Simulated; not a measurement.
# BNH (doublet): HSE06, B2PLYP over a scan of the distance B1–N2, 6-31G, part 2 of 2

Gaussian basis; 6-31G, all electrons in the functionals, frozen cores in the correlation of double hybrids and RPA. Earlier steps stand in the parts before.

### Step 13. B2PLYP, 1.052 Å

Input file in.yaml:

```yaml
crystal:
  periodic: [false, false, false]
  atoms:
    - {symbol: B, position_ang: [0.000000, 0.000000, -0.040631]}
    - {symbol: N, position_ang: [0.000000, 0.000000, -1.092631]}
    - {symbol: H, position_ang: [0.000000, 0.000000, 1.133261]}
basis:
  gaussian: {orbitals: 6-31G}
magnetization: {spin_polarized: true, initial_magnetization: 1}
hamiltonian: {xc: {name: B2PLYP}}
correlation: {electrons: outside_noble_gas}
```

Started as:

```sh
dft run in.yaml --threads 1 --pin off --events-out ev --progress --plain --max-ram 2393MiB
```

The log of the run, shortened:

```text
Functional definition: B2PLYP
  name "B2PLYP"
  cite "Grimme, J. Chem. Phys. 124, 034108 (2006) doi:10.1063/1.2148954"
  cite "Becke, Phys. Rev. A 38, 3098 (1988) doi:10.1103/PhysRevA.38.3098"
  cite "Lee, Yang & Parr, Phys. Rev. B 37, 785 (1988) doi:10.1103/PhysRevB.37.785"
[...]
290 factors; integrals over basis functions are off by at most 1.8e-4 eV
[...]
mean field -2171.30509829 eV, -79.7939905988 hartree, gradient 2.2e-6 eV, S^2 0.763444; 2 other end points of the search recorded, 0 dependent functions left out
2 core orbitals not correlated: weight in the atoms' cores, before any rotation towards them, 1.000 or more for the frozen orbitals, at most 0.000 for the correlated occupied ones
reference -2171.30518256 eV, -79.7939936957 hartree; 5, 4 occupied and 13, 14 virtual orbitals, 290 factors
second order -4.50225050 eV of doubles, -0.00000000 eV of singles
Total energy: -2172.52079020 eV, -79.8386664524 hartree
```

Wall time 0.45 s (1 thread of Arm Neoverse V2, shared host).

From the report: ⟨S²⟩ of the determinant 0.763 (pure doublet: 0.75).

### Step 14. B2PLYP, 1.156 Å

Input file in.yaml:

```yaml
crystal:
  periodic: [false, false, false]
  atoms:
    - {symbol: B, position_ang: [0.000000, 0.000000, 0.005964]}
    - {symbol: N, position_ang: [0.000000, 0.000000, 1.161964]}
    - {symbol: H, position_ang: [0.000000, 0.000000, -1.167928]}
basis:
  gaussian: {orbitals: 6-31G}
magnetization: {spin_polarized: true, initial_magnetization: 1}
hamiltonian: {xc: {name: B2PLYP}}
correlation: {electrons: outside_noble_gas}
```

Same command.

The log of the run, shortened:

```text
Functional definition: B2PLYP
  name "B2PLYP"
  cite "Grimme, J. Chem. Phys. 124, 034108 (2006) doi:10.1063/1.2148954"
  cite "Becke, Phys. Rev. A 38, 3098 (1988) doi:10.1103/PhysRevA.38.3098"
  cite "Lee, Yang & Parr, Phys. Rev. B 37, 785 (1988) doi:10.1103/PhysRevB.37.785"
[...]
290 factors; integrals over basis functions are off by at most 1.9e-4 eV
[...]
mean field -2173.33536363 eV, -79.8686014740 hartree, gradient 2.0e-6 eV, S^2 0.752252; 2 other end points of the search recorded, 0 dependent functions left out
2 core orbitals not correlated: weight in the atoms' cores, before any rotation towards them, 1.000 or more for the frozen orbitals, at most 0.000 for the correlated occupied ones
reference -2173.33545335 eV, -79.8686047710 hartree; 5, 4 occupied and 13, 14 virtual orbitals, 290 factors
second order -4.37492518 eV of doubles, -0.00000000 eV of singles
Total energy: -2174.51668315 eV, -79.9120141654 hartree
```

Wall time 0.63 s (1 thread of Arm Neoverse V2, shared host).

From the report: ⟨S²⟩ of the determinant 0.752 (pure doublet: 0.75).

### Step 15. B2PLYP, 1.306 Å

Input file in.yaml:

```yaml
crystal:
  periodic: [false, false, false]
  atoms:
    - {symbol: B, position_ang: [0.000000, 0.000000, 0.043923]}
    - {symbol: N, position_ang: [0.000000, 0.000000, -1.261739]}
    - {symbol: H, position_ang: [0.000000, 0.000000, 1.217815]}
basis:
  gaussian: {orbitals: 6-31G}
magnetization: {spin_polarized: true, initial_magnetization: 1}
hamiltonian: {xc: {name: B2PLYP}}
correlation: {electrons: outside_noble_gas}
```

Launched as before.

The log of the run, shortened:

```text
Functional definition: B2PLYP
  name "B2PLYP"
  cite "Grimme, J. Chem. Phys. 124, 034108 (2006) doi:10.1063/1.2148954"
  cite "Becke, Phys. Rev. A 38, 3098 (1988) doi:10.1103/PhysRevA.38.3098"
  cite "Lee, Yang & Parr, Phys. Rev. B 37, 785 (1988) doi:10.1103/PhysRevB.37.785"
[...]
290 factors; integrals over basis functions are off by at most 2.0e-4 eV
[...]
mean field -2174.44539486 eV, -79.9093943691 hartree, gradient 5.8e-6 eV, S^2 0.756273; 2 other end points of the search recorded, 0 dependent functions left out
2 core orbitals not correlated: weight in the atoms' cores, before any rotation towards them, 1.000 or more for the frozen orbitals, at most 0.000 for the correlated occupied ones
reference -2174.44548737 eV, -79.9093977688 hartree; 5, 4 occupied and 13, 14 virtual orbitals, 290 factors
second order -4.92921527 eV of doubles, -0.00000000 eV of singles
Total energy: -2175.77637549 eV, -79.9583070052 hartree
```

It took 0.51 s on 1 thread of Arm Neoverse V2, shared host.

From the report: ⟨S²⟩ of the determinant 0.756 (pure doublet: 0.75).

### Step 16. B2PLYP, 1.442 Å

Input file in.yaml:

```yaml
crystal:
  periodic: [false, false, false]
  atoms:
    - {symbol: B, position_ang: [0.000000, 0.000000, 0.089369]}
    - {symbol: N, position_ang: [0.000000, 0.000000, -1.352631]}
    - {symbol: H, position_ang: [0.000000, 0.000000, 1.263261]}
basis:
  gaussian: {orbitals: 6-31G}
magnetization: {spin_polarized: true, initial_magnetization: 1}
hamiltonian: {xc: {name: B2PLYP}}
correlation: {electrons: outside_noble_gas}
```

Launched as before.

The log of the run, shortened:

```text
Functional definition: B2PLYP
  name "B2PLYP"
  cite "Grimme, J. Chem. Phys. 124, 034108 (2006) doi:10.1063/1.2148954"
  cite "Becke, Phys. Rev. A 38, 3098 (1988) doi:10.1103/PhysRevA.38.3098"
  cite "Lee, Yang & Parr, Phys. Rev. B 37, 785 (1988) doi:10.1103/PhysRevB.37.785"
[...]
290 factors; integrals over basis functions are off by at most 2.2e-4 eV
[...]
mean field -2174.06106379 eV, -79.8952704628 hartree, gradient 2.7e-6 eV, S^2 0.783343; 4 other end points of the search recorded, 0 dependent functions left out
2 core orbitals not correlated: weight in the atoms' cores, before any rotation towards them, 1.000 or more for the frozen orbitals, at most 0.000 for the correlated occupied ones
reference -2174.06115911 eV, -79.8952739658 hartree; 5, 4 occupied and 13, 14 virtual orbitals, 290 factors
second order -5.40334771 eV of doubles, -0.00000000 eV of singles
Total energy: -2175.52006299 eV, -79.9488876946 hartree
```

It took 0.57 s on 1 thread of Arm Neoverse V2, shared host.

From the report: ⟨S²⟩ of the determinant 0.783 (pure doublet: 0.75).

From 1.306 Å: +0.256 eV.

### Step 17. B2PLYP, 1.620 Å

Input file in.yaml:

```yaml
crystal:
  periodic: [false, false, false]
  atoms:
    - {symbol: B, position_ang: [0.000000, 0.000000, 0.148703]}
    - {symbol: N, position_ang: [0.000000, 0.000000, -1.471297]}
    - {symbol: H, position_ang: [0.000000, 0.000000, 1.322595]}
basis:
  gaussian: {orbitals: 6-31G}
magnetization: {spin_polarized: true, initial_magnetization: 1}
hamiltonian: {xc: {name: B2PLYP}}
correlation: {electrons: outside_noble_gas}
```

Same command.

The log of the run, shortened:

```text
Functional definition: B2PLYP
  name "B2PLYP"
  cite "Grimme, J. Chem. Phys. 124, 034108 (2006) doi:10.1063/1.2148954"
  cite "Becke, Phys. Rev. A 38, 3098 (1988) doi:10.1103/PhysRevA.38.3098"
  cite "Lee, Yang & Parr, Phys. Rev. B 37, 785 (1988) doi:10.1103/PhysRevB.37.785"
[...]
290 factors; integrals over basis functions are off by at most 2.4e-4 eV
[...]
mean field -2172.88707720 eV, -79.8521272515 hartree, gradient 6.4e-6 eV, S^2 1.068940; 1 other end points of the search recorded, 0 dependent functions left out
2 core orbitals not correlated: weight in the atoms' cores, before any rotation towards them, 1.000 or more for the frozen orbitals, at most 0.000 for the correlated occupied ones
reference -2172.88717415 eV, -79.8521308140 hartree; 5, 4 occupied and 13, 14 virtual orbitals, 290 factors
second order -4.98213913 eV of doubles, -0.00000000 eV of singles
Total energy: -2174.23235171 eV, -79.9015651777 hartree
```

Run time: 0.66 s. Hardware: 1 thread of Arm Neoverse V2, shared host.

From the report: ⟨S²⟩ of the determinant 1.069 (pure doublet: 0.75).

From 1.306 Å: +1.544 eV.

### Step 18. B2PLYP, 1.787 Å

Input file in.yaml:

```yaml
crystal:
  periodic: [false, false, false]
  atoms:
    - {symbol: B, position_ang: [0.000000, 0.000000, 0.204369]}
    - {symbol: N, position_ang: [0.000000, 0.000000, -1.582631]}
    - {symbol: H, position_ang: [0.000000, 0.000000, 1.378261]}
basis:
  gaussian: {orbitals: 6-31G}
magnetization: {spin_polarized: true, initial_magnetization: 1}
hamiltonian: {xc: {name: B2PLYP}}
correlation: {electrons: outside_noble_gas}
```

Launched as before.

The log of the run, shortened:

```text
Functional definition: B2PLYP
  name "B2PLYP"
  cite "Grimme, J. Chem. Phys. 124, 034108 (2006) doi:10.1063/1.2148954"
  cite "Becke, Phys. Rev. A 38, 3098 (1988) doi:10.1103/PhysRevA.38.3098"
  cite "Lee, Yang & Parr, Phys. Rev. B 37, 785 (1988) doi:10.1103/PhysRevB.37.785"
[...]
290 factors; integrals over basis functions are off by at most 2.5e-4 eV
[...]
mean field -2171.79171846 eV, -79.8118735601 hartree, gradient 2.0e-6 eV, S^2 1.383011; 4 other end points of the search recorded, 0 dependent functions left out
2 core orbitals not correlated: weight in the atoms' cores, before any rotation towards them, 1.000 or more for the frozen orbitals, at most 0.000 for the correlated occupied ones
reference -2171.79181516 eV, -79.8118771136 hartree; 5, 4 occupied and 13, 14 virtual orbitals, 290 factors
second order -4.27440031 eV of doubles, -0.00000000 eV of singles
Total energy: -2172.94590324 eV, -79.8542890684 hartree
```

Run time: 1.3 s. Hardware: 1 thread of Arm Neoverse V2, shared host.

From the report: ⟨S²⟩ of the determinant 1.383 (pure doublet: 0.75). The determinant is far from a pure spin state, so its energy mixes those of several spin states (harmless only where they are near-degenerate, as at dissociation).

From 1.306 Å: +2.830 eV.

### Step 19. B2PLYP, 2.043 Å

Input file in.yaml:

```yaml
crystal:
  periodic: [false, false, false]
  atoms:
    - {symbol: B, position_ang: [0.000000, 0.000000, 0.289703]}
    - {symbol: N, position_ang: [0.000000, 0.000000, -1.753297]}
    - {symbol: H, position_ang: [0.000000, 0.000000, 1.463595]}
basis:
  gaussian: {orbitals: 6-31G}
magnetization: {spin_polarized: true, initial_magnetization: 1}
hamiltonian: {xc: {name: B2PLYP}}
correlation: {electrons: outside_noble_gas}
```

The command is unchanged.

The log of the run, shortened:

```text
Functional definition: B2PLYP
  name "B2PLYP"
  cite "Grimme, J. Chem. Phys. 124, 034108 (2006) doi:10.1063/1.2148954"
  cite "Becke, Phys. Rev. A 38, 3098 (1988) doi:10.1103/PhysRevA.38.3098"
  cite "Lee, Yang & Parr, Phys. Rev. B 37, 785 (1988) doi:10.1103/PhysRevB.37.785"
[...]
290 factors; integrals over basis functions are off by at most 2.5e-4 eV
[...]
mean field -2170.49279179 eV, -79.7641388855 hartree, gradient 2.7e-6 eV, S^2 1.823031; 4 other end points of the search recorded, 0 dependent functions left out
2 core orbitals not correlated: weight in the atoms' cores, before any rotation towards them, 1.000 or more for the frozen orbitals, at most 0.000 for the correlated occupied ones
reference -2170.49288944 eV, -79.7641424739 hartree; 5, 4 occupied and 13, 14 virtual orbitals, 290 factors
second order -3.29557487 eV of doubles, -0.00000000 eV of singles
Total energy: -2171.38269465 eV, -79.7968422125 hartree
```

Wall time 1.1 s (1 thread of Arm Neoverse V2, shared host).

From the report: ⟨S²⟩ of the determinant 1.823 (pure doublet: 0.75). The determinant is far from a pure spin state, so its energy mixes those of several spin states (harmless only where they are near-degenerate, as at dissociation).

From 1.306 Å: +4.394 eV.

### Step 20. B2PLYP, 2.440 Å

Input file in.yaml:

```yaml
crystal:
  periodic: [false, false, false]
  atoms:
    - {symbol: B, position_ang: [0.000000, 0.000000, 0.422036]}
    - {symbol: N, position_ang: [0.000000, 0.000000, -2.017964]}
    - {symbol: H, position_ang: [0.000000, 0.000000, 1.595928]}
basis:
  gaussian: {orbitals: 6-31G}
magnetization: {spin_polarized: true, initial_magnetization: 1}
hamiltonian: {xc: {name: B2PLYP}}
correlation: {electrons: outside_noble_gas}
```

The command is unchanged.

The log of the run, shortened:

```text
Functional definition: B2PLYP
  name "B2PLYP"
  cite "Grimme, J. Chem. Phys. 124, 034108 (2006) doi:10.1063/1.2148954"
  cite "Becke, Phys. Rev. A 38, 3098 (1988) doi:10.1103/PhysRevA.38.3098"
  cite "Lee, Yang & Parr, Phys. Rev. B 37, 785 (1988) doi:10.1103/PhysRevB.37.785"
[...]
290 factors; integrals over basis functions are off by at most 2.5e-4 eV
[...]
mean field -2169.54233955 eV, -79.7292104100 hartree, gradient 5.3e-6 eV, S^2 2.411723; 2 other end points of the search recorded, 0 dependent functions left out
2 core orbitals not correlated: weight in the atoms' cores, before any rotation towards them, 1.000 or more for the frozen orbitals, at most 0.000 for the correlated occupied ones
reference -2169.54244298 eV, -79.7292142110 hartree; 5, 4 occupied and 13, 14 virtual orbitals, 290 factors
second order -2.11190818 eV of doubles, -0.00000000 eV of singles
Total energy: -2170.11265819 eV, -79.7501692334 hartree
```

It took 1.1 s on 1 thread of Arm Neoverse V2, shared host.

From the report: ⟨S²⟩ of the determinant 2.412 (pure doublet: 0.75). The determinant is far from a pure spin state, so its energy mixes those of several spin states (harmless only where they are near-degenerate, as at dissociation).

From 1.306 Å: +5.664 eV.

### Step 21. B2PLYP, 2.812 Å

Input file in.yaml:

```yaml
crystal:
  periodic: [false, false, false]
  atoms:
    - {symbol: B, position_ang: [0.000000, 0.000000, 0.546036]}
    - {symbol: N, position_ang: [0.000000, 0.000000, -2.265964]}
    - {symbol: H, position_ang: [0.000000, 0.000000, 1.719928]}
basis:
  gaussian: {orbitals: 6-31G}
magnetization: {spin_polarized: true, initial_magnetization: 1}
hamiltonian: {xc: {name: B2PLYP}}
correlation: {electrons: outside_noble_gas}
```

The command is unchanged.

The log of the run, shortened:

```text
Functional definition: B2PLYP
  name "B2PLYP"
  cite "Grimme, J. Chem. Phys. 124, 034108 (2006) doi:10.1063/1.2148954"
  cite "Becke, Phys. Rev. A 38, 3098 (1988) doi:10.1103/PhysRevA.38.3098"
  cite "Lee, Yang & Parr, Phys. Rev. B 37, 785 (1988) doi:10.1103/PhysRevB.37.785"
[...]
290 factors; integrals over basis functions are off by at most 2.5e-4 eV
[...]
mean field -2169.26031557 eV, -79.7188462198 hartree, gradient 1.6e-6 eV, S^2 2.635179; 3 other end points of the search recorded, 0 dependent functions left out
2 core orbitals not correlated: weight in the atoms' cores, before any rotation towards them, 1.000 or more for the frozen orbitals, at most 0.000 for the correlated occupied ones
reference -2169.26042133 eV, -79.7188501063 hartree; 5, 4 occupied and 13, 14 virtual orbitals, 290 factors
second order -1.78358810 eV of doubles, -0.00000000 eV of singles
Total energy: -2169.74199012 eV, -79.7365474329 hartree
```

It took 1.3 s on 1 thread of Arm Neoverse V2, shared host.

From the report: ⟨S²⟩ of the determinant 2.635 (pure doublet: 0.75). The determinant is far from a pure spin state, so its energy mixes those of several spin states (harmless only where they are near-degenerate, as at dissociation).

From 1.306 Å: +6.034 eV.

### Step 22. B2PLYP, 3.450 Å

Input file in.yaml:

```yaml
crystal:
  periodic: [false, false, false]
  atoms:
    - {symbol: B, position_ang: [0.000000, 0.000000, 0.758703]}
    - {symbol: N, position_ang: [0.000000, 0.000000, -2.691297]}
    - {symbol: H, position_ang: [0.000000, 0.000000, 1.932595]}
basis:
  gaussian: {orbitals: 6-31G}
magnetization: {spin_polarized: true, initial_magnetization: 1}
hamiltonian: {xc: {name: B2PLYP}}
correlation: {electrons: outside_noble_gas}
```

Same command.

The log of the run, shortened:

```text
Functional definition: B2PLYP
  name "B2PLYP"
  cite "Grimme, J. Chem. Phys. 124, 034108 (2006) doi:10.1063/1.2148954"
  cite "Becke, Phys. Rev. A 38, 3098 (1988) doi:10.1103/PhysRevA.38.3098"
  cite "Lee, Yang & Parr, Phys. Rev. B 37, 785 (1988) doi:10.1103/PhysRevB.37.785"
[...]
290 factors; integrals over basis functions are off by at most 2.6e-4 eV
[...]
mean field -2169.12792295 eV, -79.7139808808 hartree, gradient 8.8e-7 eV, S^2 2.735370; 1 other end points of the search recorded, 0 dependent functions left out
2 core orbitals not correlated: weight in the atoms' cores, before any rotation towards them, 1.000 or more for the frozen orbitals, at most 0.000 for the correlated occupied ones
reference -2169.12803169 eV, -79.7139848768 hartree; 5, 4 occupied and 13, 14 virtual orbitals, 290 factors
second order -1.66389773 eV of doubles, -0.00000000 eV of singles
Total energy: -2169.57728408 eV, -79.7304945975 hartree
```

It took 1.4 s on 1 thread of Arm Neoverse V2, shared host.

From the report: ⟨S²⟩ of the determinant 2.735 (pure doublet: 0.75). The determinant is far from a pure spin state, so its energy mixes those of several spin states (harmless only where they are near-degenerate, as at dissociation).

From 1.306 Å: +6.199 eV.

### Step 23. B2PLYP, 4.393 Å

Input file in.yaml:

```yaml
crystal:
  periodic: [false, false, false]
  atoms:
    - {symbol: B, position_ang: [0.000000, 0.000000, 1.073036]}
    - {symbol: N, position_ang: [0.000000, 0.000000, -3.319964]}
    - {symbol: H, position_ang: [0.000000, 0.000000, 2.246928]}
basis:
  gaussian: {orbitals: 6-31G}
magnetization: {spin_polarized: true, initial_magnetization: 1}
hamiltonian: {xc: {name: B2PLYP}}
correlation: {electrons: outside_noble_gas}
```

Same command.

The log of the run, shortened:

```text
Functional definition: B2PLYP
  name "B2PLYP"
  cite "Grimme, J. Chem. Phys. 124, 034108 (2006) doi:10.1063/1.2148954"
  cite "Becke, Phys. Rev. A 38, 3098 (1988) doi:10.1103/PhysRevA.38.3098"
  cite "Lee, Yang & Parr, Phys. Rev. B 37, 785 (1988) doi:10.1103/PhysRevB.37.785"
[...]
290 factors; integrals over basis functions are off by at most 2.6e-4 eV
[...]
mean field -2169.09086291 eV, -79.7126189494 hartree, gradient 7.8e-7 eV, S^2 2.752455; 2 other end points of the search recorded, 0 dependent functions left out
2 core orbitals not correlated: weight in the atoms' cores, before any rotation towards them, 1.000 or more for the frozen orbitals, at most 0.000 for the correlated occupied ones
reference -2169.09098139 eV, -79.7126233033 hartree; 5, 4 occupied and 13, 14 virtual orbitals, 290 factors
second order -1.64013177 eV of doubles, -0.00000000 eV of singles
Total energy: -2169.53381697 eV, -79.7288972106 hartree
```

Wall time 2.6 s (1 thread of Arm Neoverse V2, shared host).

From the report: ⟨S²⟩ of the determinant 2.752 (pure doublet: 0.75). The determinant is far from a pure spin state, so its energy mixes those of several spin states (harmless only where they are near-degenerate, as at dissociation).

From 1.306 Å: +6.243 eV.

### Step 24. The comparison

The yardstick is full CI for this spin, exact in this basis with these frozen cores. It comes from earlier runs at the same points. Energies in eV, counted from 1.306 Å; blanks weren't run or aren't comparable.

```csv
level,1.052 Å,1.156 Å,1.306 Å,1.442 Å,1.620 Å,1.787 Å,2.043 Å,2.440 Å,2.812 Å,3.450 Å,4.393 Å
FCI,3.279,1.139,0.000,0.131,1.082,2.160,3.589,4.872,5.295,5.457,5.492
HSE06,3.201,1.178,0.000,0.296,1.469,2.705,4.245,5.610,6.087,6.312,6.364
B2PLYP,3.256,1.260,0.000,0.256,1.544,2.830,4.394,5.664,6.034,6.199,6.243
```

Largest miss and mean time a point (FCI took 1.9 min a point; shared hosts):

```csv
level,largest miss (eV),where,time a point
HSE06,+0.872,4.393 Å,1 s
B2PLYP,+0.805,2.043 Å,1.1 s
```

### Step 25. Outcome

The summary covers parts 1 to 2.

| quantity | value |
| --- | --- |
| span of the FCI curve | 5.492 eV |
| largest miss, HSE06 | +0.872 eV (4.393 Å) |
| largest miss, B2PLYP | +0.805 eV (2.043 Å) |

What this shows: Of the functionals, B2PLYP keep the smallest largest miss at the points compared (at most 0.805 eV) and HSE06 strays most (0.872 eV, at 4.393 Å). HSE06, B2PLYP clearly break the spin symmetry at some points (⟨S²⟩ up to 2.00 above the pure value), so energy there is bought with a mixed spin. Functionals and the yardstick converge differently with the basis, so part of each miss in 6-31G is the basis.
